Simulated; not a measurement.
# The oxygen atom (triplet): the correlation ladder, def2-SVP, part 2 of 2

Gaussian basis; def2-SVP, core rule «outside noble gas», up to 1 orbitals frozen.

**12. CASSCF and MRCISD+Q, 6 electrons in 4 orbitals**

in.yaml

```yaml
crystal:
  periodic: [false, false, false]
  atoms:
    - {symbol: O, position_ang: [0.000000, 0.000000, 0.000000]}
basis:
  gaussian: {orbitals: def2-SVP}
magnetization: {spin_polarized: false, initial_magnetization: 2}
correlation: {method: fic_mrcisd_q, electrons: outside_noble_gas, active_space: {window: {electrons: 6, orbitals: 4}, shells: [{species: O, l: s, shell: 2}, {species: O, l: p, shell: 2}]}}
```

Started as:

```bash
> dft run in.yaml --threads 1 --pin off --events-out ev --progress --plain --max-ram 2393MiB
```

The log of the run:

```text
Functional definition: HF
  name "HF"
  cite "Fock, Z. Phys. 61, 126 (1930) doi:10.1007/BF01340294"
  parent pbe
  exchange = exact_x
  correlation = 0
92 factors; integrals over basis functions are off by at most 1.9e-8 eV
mean field evaluation 1: about -2032.7903 eV, gradient 8.7e0 eV
mean field evaluation 2: about -2032.7903 eV, gradient 8.7e0 eV
mean field evaluation 4: about -2033.0994 eV, gradient 6.2e-1 eV
mean field evaluation 8: about -2033.1006 eV, gradient 4.6e-5 eV
mean field evaluation 16: about -2033.1006 eV, gradient 1.8e-6 eV
mean field -2033.10060018 eV, -74.7150689714 hartree, gradient 9.0e-7 eV, S^2 2.000000; 3 other end points of the search recorded, 0 dependent functions left out
reference -2033.10060018 eV, -74.7150689714 hartree; 5, 3 occupied and 9, 11 virtual orbitals, 92 factors
state -2033.10060018 eV, -74.7150689714 hartree
contracted CI cycle   1: correlation 0.00000000 eV, 0.0000000000 hartree, residual 1.96e1 eV
contracted CI cycle   2: correlation -3.19952950 eV, -0.1175805404 hartree, residual 2.20e0 eV
contracted CI cycle   3: correlation -3.24918246 eV, -0.1194052530 hartree, residual 3.94e-1 eV
contracted CI cycle   4: correlation -3.25100585 eV, -0.1194722613 hartree, residual 6.20e-2 eV
contracted CI cycle   5: correlation -3.25105264 eV, -0.1194739809 hartree, residual 1.22e-2 eV
contracted CI cycle   6: correlation -3.25105433 eV, -0.1194740429 hartree, residual 1.42e-3 eV
contracted CI cycle   7: correlation -3.25105435 eV, -0.1194740437 hartree, residual 1.98e-4 eV
state -2033.10060018 eV, -74.7150689714 hartree; corrected -2036.45199971 eV, -74.8382306327 hartree
Total energy: -2036.45199971 eV, -74.8382306327 hartree
Checks for a lower state left out: starts, orbital_swaps
```

Run time: 0.39 s. Hardware: 1 thread of Arm Neoverse V1, shared host.

From the report: 2 determinants; active occupations 2.00, 2.00, 1.00, 1.00.

**13. CASSCF and MRCISD+Q(relaxed), 6 electrons in 4 orbitals**

in.yaml

```yaml
crystal:
  periodic: [false, false, false]
  atoms:
    - {symbol: O, position_ang: [0.000000, 0.000000, 0.000000]}
basis:
  gaussian: {orbitals: def2-SVP}
magnetization: {spin_polarized: false, initial_magnetization: 2}
correlation: {method: fic_mrcisd_q_relaxed, electrons: outside_noble_gas, active_space: {window: {electrons: 6, orbitals: 4}, shells: [{species: O, l: s, shell: 2}, {species: O, l: p, shell: 2}]}}
```

Same command.

The log of the run:

```text
Functional definition: HF
  name "HF"
  cite "Fock, Z. Phys. 61, 126 (1930) doi:10.1007/BF01340294"
  parent pbe
  exchange = exact_x
  correlation = 0
92 factors; integrals over basis functions are off by at most 1.9e-8 eV
mean field evaluation 1: about -2032.7903 eV, gradient 8.7e0 eV
mean field evaluation 2: about -2032.7903 eV, gradient 8.7e0 eV
mean field evaluation 4: about -2033.0994 eV, gradient 6.2e-1 eV
mean field evaluation 8: about -2033.1006 eV, gradient 4.6e-5 eV
mean field evaluation 16: about -2033.1006 eV, gradient 1.8e-6 eV
mean field -2033.10060018 eV, -74.7150689714 hartree, gradient 9.0e-7 eV, S^2 2.000000; 3 other end points of the search recorded, 0 dependent functions left out
reference -2033.10060018 eV, -74.7150689714 hartree; 5, 3 occupied and 9, 11 virtual orbitals, 92 factors
state -2033.10060018 eV, -74.7150689714 hartree
contracted CI cycle   1: correlation 0.00000000 eV, 0.0000000000 hartree, residual 1.96e1 eV
contracted CI cycle   2: correlation -3.19952950 eV, -0.1175805404 hartree, residual 2.20e0 eV
contracted CI cycle   3: correlation -3.24918246 eV, -0.1194052530 hartree, residual 3.94e-1 eV
contracted CI cycle   4: correlation -3.25100585 eV, -0.1194722613 hartree, residual 6.20e-2 eV
contracted CI cycle   5: correlation -3.25105264 eV, -0.1194739809 hartree, residual 1.22e-2 eV
contracted CI cycle   6: correlation -3.25105433 eV, -0.1194740429 hartree, residual 1.42e-3 eV
contracted CI cycle   7: correlation -3.25105435 eV, -0.1194740437 hartree, residual 1.98e-4 eV
state -2033.10060018 eV, -74.7150689714 hartree; corrected -2036.45199971 eV, -74.8382306327 hartree
Total energy: -2036.45199971 eV, -74.8382306327 hartree
Checks for a lower state left out: starts, orbital_swaps
```

It took 0.27 s on 1 thread of Arm Neoverse V1, shared host.

From the report: 2 determinants; active occupations 2.00, 2.00, 1.00, 1.00.

**14. CASSCF and NEVPT4(SD), 6 electrons in 4 orbitals**

in.yaml

```yaml
crystal:
  periodic: [false, false, false]
  atoms:
    - {symbol: O, position_ang: [0.000000, 0.000000, 0.000000]}
basis:
  gaussian: {orbitals: def2-SVP}
magnetization: {spin_polarized: false, initial_magnetization: 2}
correlation: {method: fic_nevpt4_sd, electrons: outside_noble_gas, active_space: {window: {electrons: 6, orbitals: 4}, shells: [{species: O, l: s, shell: 2}, {species: O, l: p, shell: 2}]}}
```

Launched as before.

The log of the run:

```text
Functional definition: HF
  name "HF"
  cite "Fock, Z. Phys. 61, 126 (1930) doi:10.1007/BF01340294"
  parent pbe
  exchange = exact_x
  correlation = 0
92 factors; integrals over basis functions are off by at most 1.9e-8 eV
mean field evaluation 1: about -2032.7903 eV, gradient 8.7e0 eV
mean field evaluation 2: about -2032.7903 eV, gradient 8.7e0 eV
mean field evaluation 4: about -2033.0994 eV, gradient 6.2e-1 eV
mean field evaluation 8: about -2033.1006 eV, gradient 4.6e-5 eV
mean field evaluation 16: about -2033.1006 eV, gradient 1.8e-6 eV
mean field -2033.10060018 eV, -74.7150689714 hartree, gradient 9.0e-7 eV, S^2 2.000000; 3 other end points of the search recorded, 0 dependent functions left out
reference -2033.10060018 eV, -74.7150689714 hartree; 5, 3 occupied and 9, 11 virtual orbitals, 92 factors
state -2033.10060018 eV, -74.7150689714 hartree
state -2033.10060018 eV, -74.7150689714 hartree; corrected -2036.40061461 eV, -74.8363422649 hartree
Total energy: -2036.40061461 eV, -74.8363422649 hartree
Checks for a lower state left out: starts, orbital_swaps
```

Run time: 0.24 s. Hardware: 1 thread of Arm Neoverse V1, shared host.

From the report: 2 determinants; active occupations 2.00, 2.00, 1.00, 1.00.

**15. CASSCF and NEVPT2, 6 electrons in 4 orbitals**

in.yaml

```yaml
crystal:
  periodic: [false, false, false]
  atoms:
    - {symbol: O, position_ang: [0.000000, 0.000000, 0.000000]}
basis:
  gaussian: {orbitals: def2-SVP}
magnetization: {spin_polarized: false, initial_magnetization: 2}
correlation: {method: sc_nevpt2, electrons: outside_noble_gas, active_space: {window: {electrons: 6, orbitals: 4}, shells: [{species: O, l: s, shell: 2}, {species: O, l: p, shell: 2}]}}
```

Same command.

The log of the run:

```text
Functional definition: HF
  name "HF"
  cite "Fock, Z. Phys. 61, 126 (1930) doi:10.1007/BF01340294"
  parent pbe
  exchange = exact_x
  correlation = 0
92 factors; integrals over basis functions are off by at most 1.9e-8 eV
mean field evaluation 1: about -2032.7903 eV, gradient 8.7e0 eV
mean field evaluation 2: about -2032.7903 eV, gradient 8.7e0 eV
mean field evaluation 4: about -2033.0994 eV, gradient 6.2e-1 eV
mean field evaluation 8: about -2033.1006 eV, gradient 4.6e-5 eV
mean field evaluation 16: about -2033.1006 eV, gradient 1.8e-6 eV
mean field -2033.10060018 eV, -74.7150689714 hartree, gradient 9.0e-7 eV, S^2 2.000000; 3 other end points of the search recorded, 0 dependent functions left out
reference -2033.10060018 eV, -74.7150689714 hartree; 5, 3 occupied and 9, 11 virtual orbitals, 92 factors
state -2033.10060018 eV, -74.7150689714 hartree
state -2033.10060018 eV, -74.7150689714 hartree; corrected -2035.75502495 eV, -74.8126172825 hartree
Total energy: -2035.75502495 eV, -74.8126172825 hartree
Checks for a lower state left out: starts, orbital_swaps
```

Run time: 0.09 s. Hardware: 1 thread of Arm Neoverse V1, shared host.

From the report: 2 determinants; active occupations 2.00, 2.00, 1.00, 1.00.

**16. Natural occupations**

Natural occupations of the CASSCF valence state about the gap (report; correlated orbitals 1 to 4): 2.000, 2.000, 1.000, 1.000. The count of effectively unpaired electrons, Σ n²(2 − n)², is 2.00; a single determinant of this spin has 2.

**17. The ladder**

The yardstick is UCCSDTQ, where the cluster series has nearly closed. Rows without a time come out of other runs: HF, MP2 and CCSD of CCSD(T), CCSDT of CCSDT(Q), CASSCF and MRCISD of the multireference runs.

Differences are taken before rounding.

```
                   method  energy from the lowest RHF (meV)  from UCCSDTQ (meV)    time
                      RHF                               0.0             +3336.0        
                      UHF                            -136.9             +3199.1        
                     RMP2                           -2889.9              +446.1        
                     UMP2                           -2893.5              +442.5        
                     CISD                           -3255.0               +81.0  0.18 s
                    RCCSD                           -3305.8               +30.2        
                    UCCSD                           -3308.0               +28.0        
                 RCCSD(T)                           -3329.2                +6.9  0.24 s
                 UCCSD(T)                           -3330.7                +5.3  0.24 s
                  BCCD(T)                           -3329.3                +6.8  0.33 s
                   RCCSDT                           -3332.8                +3.3        
                   UCCSDT                           -3334.1                +1.9        
                   CISDTQ                           -3333.2                +2.8   1.2 s
                RCCSDT(Q)                           -3334.4                +1.6   1.6 s
                UCCSDT(Q)                           -3335.8                +0.2   1.5 s
                  RCCSDTQ                           -3334.6                +1.4     6 s
                  UCCSDTQ                           -3336.0                   0     6 s
           CASSCF valence                               0.0             +3336.0        
           NEVPT2 valence                           -2654.4              +681.6  0.09 s
       NEVPT4(SD) valence                           -3300.0               +36.0  0.24 s
           MRCISD valence                           -3251.1               +85.0        
         MRCISD+Q valence                           -3351.4               -15.4  0.39 s
MRCISD+Q(relaxed) valence                           -3351.4               -15.4  0.27 s
```

Among the levels timed on like hardware and quicker than the yardstick, those that no quicker one beats, quickest first: NEVPT2 valence (0.09 s, +681.6 meV); CISD (0.18 s, +81.0 meV); UCCSD(T) (0.24 s, +5.3 meV); CISDTQ (1.2 s, +2.8 meV); UCCSDT(Q) (1.5 s, +0.2 meV). Runs this short are mostly start-up, so their order is noise.

**18. Outcome**

The summary covers parts 1 to 2.

| quantity | value |
| --- | --- |
| UCCSDTQ below the RHF energy | -3.3360 eV |
| RMP2 from UCCSDTQ | +446.1 meV |
| UMP2 from UCCSDTQ | +442.5 meV |
| RCCSD from UCCSDTQ | +30.2 meV |
| RCCSD(T) from UCCSDTQ | +6.9 meV |
| UCCSD(T) from UCCSDTQ | +5.3 meV |
| RCCSDT(Q) from UCCSDTQ | +1.6 meV |
| UCCSDT(Q) from UCCSDTQ | +0.2 meV |
| NEVPT2 valence from UCCSDTQ | +681.6 meV |
| NEVPT4(SD) valence from UCCSDTQ | +36.0 meV |
| MRCISD+Q valence from UCCSDTQ | -15.4 meV |
| levels within 1 kcal/mol (43 meV) | RCCSD, UCCSD, RCCSD(T), UCCSD(T), BCCD(T), RCCSDT, UCCSDT, CISDTQ, RCCSDT(Q), UCCSDT(Q), RCCSDTQ, NEVPT4(SD) valence, MRCISD+Q valence, MRCISD+Q(relaxed) valence |
| T1 diagnostic | 0.012 |
| effectively unpaired electrons | 2.00 |

RCCSD(T) misses by +6.9 meV, 0.2 % of the correlation energy. One determinant dominates. Of the multireference levels listed MRCISD+Q valence comes nearest in total energy (-15.4 meV), which doesn't show that its space is the better one. These misses are within one basis, not against nature; the frozen cores of restricted and unrestricted runs differ, which can shift their rows.
